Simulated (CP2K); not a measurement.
# PBE/TZV2P-MOLOPT-PBE-GTH (core potential) run of CHCl2F (dichlorofluoromethane), part 2 of 2

CP2K 2026.2. Earlier steps stand in the parts before.

## (3) The triplet

The input, molecule.xyz:

```xyz
5

F     -0.590600     0.132500     1.230400
C      0.006400     0.099400     0.030700
Cl     1.459900    -0.886800     0.126900
Cl    -1.120400    -0.525200    -1.167100
H      0.294600     1.106400    -0.262500
```

The input, molecule.inp:

```
&GLOBAL
  PROJECT_NAME molecule
  RUN_TYPE ENERGY
  PRINT_LEVEL MEDIUM
&END

&FORCE_EVAL
  METHOD Quickstep
  &DFT
    BASIS_SET_FILE_NAME BASIS_MOLOPT_UZH
    POTENTIAL_FILE_NAME POTENTIAL_UZH
    MULTIPLICITY 3
    UKS T
    &QS
      METHOD GPW
      EPS_DEFAULT 1.0E-10
    &END
    &MGRID
      CUTOFF 400
      REL_CUTOFF 50
      NGRIDS 4
    &END
    &POISSON
      PERIODIC NONE
      POISSON_SOLVER MULTIPOLE
    &END
    # SCF settings
    &SCF
      SCF_GUESS ATOMIC
      EPS_SCF 1.0E-06
      MAX_SCF 30
      &OT
        MINIMIZER CG
        PRECONDITIONER FULL_ALL
      &END
      &OUTER_SCF
        EPS_SCF 1.0E-06
        MAX_SCF 10
      &END
    &END
    &XC
      &XC_FUNCTIONAL PBE
      &END
    &END
    &PRINT
      &MOMENTS
        PERIODIC F
        REFERENCE COM
        MAX_MOMENT 1
      &END
      &MO_CUBES
        NLUMO 1
        NHOMO -1
        WRITE_CUBE F
      &END
      &HIRSHFELD OFF
      &END
    &END
  &END
  # structure
  &SUBSYS
    # vacuum box
    &CELL
      ABC 9.6 9 9.4
      PERIODIC NONE
    &END
    &TOPOLOGY
      COORD_FILE_NAME molecule.xyz
      COORD_FILE_FORMAT XYZ
      &CENTER_COORDINATES
      &END
    &END
    &KIND F
      BASIS_SET TZV2P-MOLOPT-PBE-GTH-q7
      POTENTIAL GTH-PBE-q7
    &END
    &KIND C
      BASIS_SET TZV2P-MOLOPT-PBE-GTH-q4
      POTENTIAL GTH-PBE-q4
    &END
    &KIND Cl
      BASIS_SET TZV2P-MOLOPT-PBE-GTH-q7
      POTENTIAL GTH-PBE-q7
    &END
    &KIND H
      BASIS_SET TZV2P-MOLOPT-PBE-GTH-q1
      POTENTIAL GTH-PBE-q1
    &END
  &END
&END
```

The run is started by

```bash
OMP_NUM_THREADS=1 cp2k.psmp -i molecule.inp -o molecule.out
```

The log of the run:

```text
CP2K| version string:                                       CP2K version 2026.2
 CP2K| Input file name                                              molecule.inp

 GLOBAL| Basis set file name                                    BASIS_MOLOPT_UZH
 GLOBAL| Potential file name                                       POTENTIAL_UZH
 GLOBAL| Coordinate file name                                       molecule.xyz
 GLOBAL| Method name                                                        CP2K
 GLOBAL| Project name                                                   molecule
 GLOBAL| Run type                                                         ENERGY
 GLOBAL| FFT library                                                       FFTW3
 GLOBAL| Diagonalization library                                       ScaLAPACK
 GLOBAL| Global print level                                               MEDIUM
 GLOBAL| Total number of message passing processes                             1
 GLOBAL| Number of threads for this process                                    1
 GLOBAL| CPU model name                          Intel(R) Xeon(R) Platinum 8488C

 CELL| Volume [angstrom^3]:                                           812.160000
 CELL| Vector a [angstrom]:       9.600     0.000     0.000   |a| =     9.600000
 CELL| Vector b [angstrom]:       0.000     9.000     0.000   |b| =     9.000000
 CELL| Vector c [angstrom]:       0.000     0.000     9.400   |c| =     9.400000
 CELL| Angle (b,c), alpha [degree]:                                    90.000000
 CELL| Angle (a,c), beta  [degree]:                                    90.000000
 CELL| Angle (a,b), gamma [degree]:                                    90.000000
 CELL| Numerically orthorhombic:                                             YES
 CELL| Periodicity                                                          NONE

 GENERATE|  Preliminary Number of Bonds generated:                             0
 GENERATE|  Achieved consistency in connectivity generation.

 PW_GRID| Information for grid number                                          1
 PW_GRID| Cutoff [a.u.]                                                     34.5
 PW_GRID| spherical cutoff:                                                   NO
 PW_GRID|   Bounds   1              0      49                Points:          50
 PW_GRID|   Bounds   2              0      49                Points:          50
 PW_GRID|   Bounds   3              0      49                Points:          50
 PW_GRID| Volume element (a.u.^3)  0.4385E-01     Volume (a.u.^3)      5480.7274
 PW_GRID| Grid span                                                    HALFSPACE

 DFT| Spin unrestricted (spin-polarized) Kohn-Sham calculation               UKS
 DFT| Multiplicity                                                             3
 DFT| Number of spin states                                                    2
 DFT| Charge                                                                   0
 DFT| Self-interaction correction (SIC)                                       NO
 DFT| Cutoffs: density                                              1.000000E-10
 DFT|          gradient                                             1.000000E-10
 DFT|          tau                                                  1.000000E-10
 DFT|          cutoff_smoothing_range                               0.000000E+00
 DFT| XC density smoothing                                                  NONE
 DFT| XC derivatives                                                          PW

 FUNCTIONAL| PBE:

 QS| Method:                                                                 GPW
 QS| Density plane wave grid type                        NON-SPHERICAL FULLSPACE
 QS| Number of grid levels:                                                    4
 QS| Density cutoff [a.u.]:                                                200.0
 QS| Multi grid cutoff [a.u.]: 1) grid level                               200.0
 QS|                           2) grid level                                66.7
 QS|                           3) grid level                                22.2
 QS|                           4) grid level                                 7.4
 QS| Grid level progression factor:                                          3.0
 QS| Relative density cutoff [a.u.]:                                        25.0
 QS| Interaction thresholds: eps_pgf_orb:                                1.0E-05
 QS|                         eps_filter_matrix:                          0.0E+00
 QS|                         eps_core_charge:                            1.0E-12
 QS|                         eps_rho_gspace:                             1.0E-10
 QS|                         eps_rho_rspace:                             1.0E-10
 QS|                         eps_gvg_rspace:                             1.0E-05
 QS|                         eps_ppl:                                    1.0E-02
 QS|                         eps_ppnl:                                   1.0E-07

 ATOMIC KIND INFORMATION

  1. Atomic kind: F                                     Number of atoms:       1

     Orbital Basis Set                                   TZV2P-MOLOPT-PBE-GTH-q7

       Number of orbital shell sets:                                           1
       Number of orbital shells:                                               9
       Number of primitive Cartesian functions:                                5
[... 172 lines left out ...]
  Step     Update method      Time    Convergence         Total energy    Change
[... 5 lines left out ...]
  Decoupling Energy:                                               0.0010987966
[... 5 lines left out ...]
  Decoupling Energy:                                               0.0002299184
[... 5 lines left out ...]
  Decoupling Energy:                                               0.0004123139
[... 5 lines left out ...]
  Decoupling Energy:                                               0.0002063699
[... 5 lines left out ...]
  Decoupling Energy:                                               0.0001134264
[... 5 lines left out ...]
  Decoupling Energy:                                               0.0000750769
[... 5 lines left out ...]
  Decoupling Energy:                                               0.0001206997
[... 5 lines left out ...]
  Decoupling Energy:                                               0.0001035898
[... 5 lines left out ...]
  Decoupling Energy:                                               0.0001244374
[... 5 lines left out ...]
  Decoupling Energy:                                               0.0001370628
[... 5 lines left out ...]
  Decoupling Energy:                                               0.0001046398
[... 5 lines left out ...]
  Decoupling Energy:                                               0.0000772138
[... 5 lines left out ...]
  Decoupling Energy:                                               0.0000862321
[... 5 lines left out ...]
  Decoupling Energy:                                               0.0000871353
[... 5 lines left out ...]
  Decoupling Energy:                                               0.0000559277
[... 5 lines left out ...]
  Decoupling Energy:                                               0.0000587390
[... 5 lines left out ...]
  Decoupling Energy:                                               0.0000765672
[... 5 lines left out ...]
  Decoupling Energy:                                               0.0000843351
[... 5 lines left out ...]
  Decoupling Energy:                                               0.0000962530
[... 15 lines left out ...]
  Core Hamiltonian energy:                                     38.47248317622038
[... 3 lines left out ...]
  Total energy:                                               -60.25408603624597
[... 14 lines left out ...]
  Decoupling Energy:                                               0.0000897199
[... 5 lines left out ...]
  Decoupling Energy:                                               0.0001065900
[... 5 lines left out ...]
  Decoupling Energy:                                               0.0000858710
[... 5 lines left out ...]
  Decoupling Energy:                                               0.0001202681
[... 5 lines left out ...]
  Decoupling Energy:                                               0.0000932933
[... 5 lines left out ...]
  Decoupling Energy:                                               0.0001026755
[... 5 lines left out ...]
  Decoupling Energy:                                               0.0000975652
[... 5 lines left out ...]
  Decoupling Energy:                                               0.0001009268
[... 5 lines left out ...]
  Decoupling Energy:                                               0.0000994549
[... 5 lines left out ...]
  Decoupling Energy:                                               0.0000999669
[... 5 lines left out ...]
  Decoupling Energy:                                               0.0000991306
[... 5 lines left out ...]
  Decoupling Energy:                                               0.0000996942
[... 5 lines left out ...]
  Decoupling Energy:                                               0.0000994867
[... 5 lines left out ...]
  Decoupling Energy:                                               0.0000995613
[... 5 lines left out ...]
  Decoupling Energy:                                               0.0000995326
[... 5 lines left out ...]
  Decoupling Energy:                                               0.0000994816
[... 5 lines left out ...]
  Decoupling Energy:                                               0.0000994650
[... 1 line left out ...]
  Decoupling Energy:                                               0.0000994725
     - OT LS       0.46E+00    1.3                      -60.2581288737
  Decoupling Energy:                                               0.0000994814
    26 OT CG       0.46E+00    3.1     0.00000082       -60.2581288739 -7.92E-10

  *** SCF run converged in    26 steps ***

  Electronic density on regular grids:        -26.0000000355       -0.0000000355
  Core density on regular grids:               25.9999999983       -0.0000000017
  Total charge density on r-space grids:       -0.0000000372
  Total charge density g-space grids:          -0.0000000372

  Overlap energy of the core charge distribution:               0.00000035198302
  Self energy of the core charge distribution:               -146.49465189131206
  Core Hamiltonian energy:                                     38.50282435168398
  Hartree energy:                                              60.30470455769060
  Exchange-correlation energy:                                -12.57100624398273

  Total energy:                                               -60.25812887393717

  outer SCF iter =    2 RMS gradient =   0.82E-06 energy =        -60.2581288739
  outer SCF loop converged in   2 iterations or  110 steps

  Integrated spin density:                                          2.0000000002
  Integrated absolute spin density:                                 2.0390417729
  Ideal and single determinant S**2 :                    2.000000       2.004240

 !-----------------------------------------------------------------------------!
                     Mulliken Population Analysis

 #  Atom  Element  Kind  Atomic population (alpha,beta) Net charge  Spin moment
       1     F        1         3.637284     3.610409    -0.247693     0.026874
       2     C        2         1.993202     1.565692     0.441106     0.427510
       3     Cl       3         3.963317     3.177932    -0.141249     0.785386
       4     Cl       3         3.962640     3.177553    -0.140193     0.785088
       5     H        4         0.443557     0.468414     0.088029    -0.024858
 # Total charge and spin       14.000000    12.000000     0.000000     2.000000

 !-----------------------------------------------------------------------------!

 ELECTRIC/MAGNETIC MOMENTS
  Reference Point [Bohr]              8.77174698      7.46576634      8.57590011
  Charges
    Electronic=    -26.00000000    Core=    26.00000000    Total=     0.00000000
  Dipoles are based on the traditional operator.
  Dipole moment [Debye]
    X=  0.3654440E+00 Y=  0.8491344E+00 Z= -0.5047603E+00  Total=      1.0532623

  Eigenvalues of the occupied subspace spin            1
 ---------------------------------------------
      -1.15614119     -0.85355606     -0.80298437     -0.61539207
      -0.49925785     -0.48258458     -0.47129711     -0.37421937
      -0.36352514     -0.33641658     -0.32739333     -0.31078161
      -0.30436436     -0.06305646
 Fermi Energy [eV] :   -1.715854

  Eigenvalues of the occupied subspace spin            2
 ---------------------------------------------
      -1.15429250     -0.82542121     -0.77582282     -0.60211033
      -0.49153410     -0.45919642     -0.45566378     -0.35273384
      -0.35062271     -0.31657370     -0.29967660     -0.29117765
 Fermi Energy [eV] :   -7.923347

  Using OT eigensolver for additional unoccupied orbitals spin            1
  Lowest Eigenvalues of the unoccupied subspace spin            1
 -----------------------------------------------------
 WARNING : did not converge in ot_eigensolver
 number of iterations          299  exceeded maximum
 current gradient / target gradient   1.7645936447491722E-004  /    1.0000000000000001E-005
      -0.01173403

  Using OT eigensolver for additional unoccupied orbitals spin            2
  Lowest Eigenvalues of the unoccupied subspace spin            2
 -----------------------------------------------------
 WARNING : did not converge in ot_eigensolver
 number of iterations          299  exceeded maximum
 current gradient / target gradient   1.5614039864429557E-005  /    1.0000000000000001E-005
      -0.27854652

 HOMO - LUMO gap [eV] :    1.396554
 HOMO - LUMO gap [eV] :    0.343711

 ENERGY| Total FORCE_EVAL ( QS ) energy [hartree]            -60.258128873937174

 MEMORY| Estimated peak process memory [MiB]                                 992

 -------------------------------------------------------------------------------
 ----                             MULTIGRID INFO                            ----
 -------------------------------------------------------------------------------
 count for grid        1:          46592          cutoff [a.u.]          200.00
 count for grid        2:          31670          cutoff [a.u.]           66.67
 count for grid        3:          15556          cutoff [a.u.]           22.22
 count for grid        4:           4457          cutoff [a.u.]            7.41
 total gridlevel count  :          98275

 -------------------------------------------------------------------------------
 -                                                                             -
 -                                T I M I N G                                  -
 -                                                                             -
 -------------------------------------------------------------------------------
 SUBROUTINE                       CALLS  ASD         SELF TIME        TOTAL TIME
                                MAXIMUM       AVERAGE  MAXIMUM  AVERAGE  MAXIMUM
 CP2K                                 1  1.0    0.167    0.167  218.063  218.063
 qs_energies                          1  2.0    0.000    0.000  217.449  217.449
 scf_env_do_scf                       1  3.0    0.000    0.000  213.878  213.878
 scf_env_do_scf_inner_loop          110  4.0    0.011    0.011  209.909  209.909
 qs_ks_update_qs_env                112  5.0    0.002    0.002  169.866  169.866
 rebuild_ks_matrix                  110  6.0    0.000    0.000  169.847  169.847
 qs_ks_build_kohn_sham_matrix       110  7.0    0.024    0.024  169.847  169.847
 qs_vxc_create                      110  8.0    0.004    0.004  140.848  140.848
 fft_wrap_pw1pw2                   2723 10.1    0.072    0.072  110.725  110.725
 fft_wrap_pw1pw2_200               1721 11.7    1.916    1.916  107.298  107.298
 xc_rho_set_and_dset_create         110 10.0    3.382    3.382   99.162   99.162
 xc_vxc_pw_create                    56  9.0    2.406    2.406   93.256   93.256
 xc_pw_derive                       996 11.0    0.021    0.021   76.516   76.516
 fft3d_s                           2724 12.1   54.094   54.094   54.121   54.121
 xc_exc_calc                         54  9.0    0.264    0.264   47.588   47.588
 -------------------------------------------------------------------------------

 -------------------------------------------------------------------------------
```

Wall time 3.7 min (1 thread of Intel Xeon Platinum 8488C (Sapphire Rapids), shared host); peak memory 0.96 GiB.

## (4) Outcome

The summary covers parts 1 to 2.

At PBE/TZV2P-MOLOPT-PBE-GTH (core potential):

| quantity | value |
| --- | --- |
| singlet: total energy | -60.47964 Eh |
| singlet: dipole moment | 1.22 D |
| singlet: HOMO energy | -7.66 eV |
| singlet: LUMO energy | -1.45 eV |
| singlet: HOMO–LUMO gap | 6.21 eV |
| triplet: total energy | -60.25813 Eh |
| triplet: dipole moment | 1.05 D |
| triplet: HOMO energy (highest over α and β) | -1.72 eV |
| triplet: ⟨S²⟩ | 2.004 |
| vertical energy of the triplet above the singlet | 6.028 eV |

What this shows: At this shape the triplet lies 6.03 eV (139 kcal/mol) above the singlet. At PBE/TZV2P-MOLOPT-PBE-GTH: The measured dipole moment is 1.29 D (NIST CCCBDB); the computed value is 0.07 D (6 %) too low.
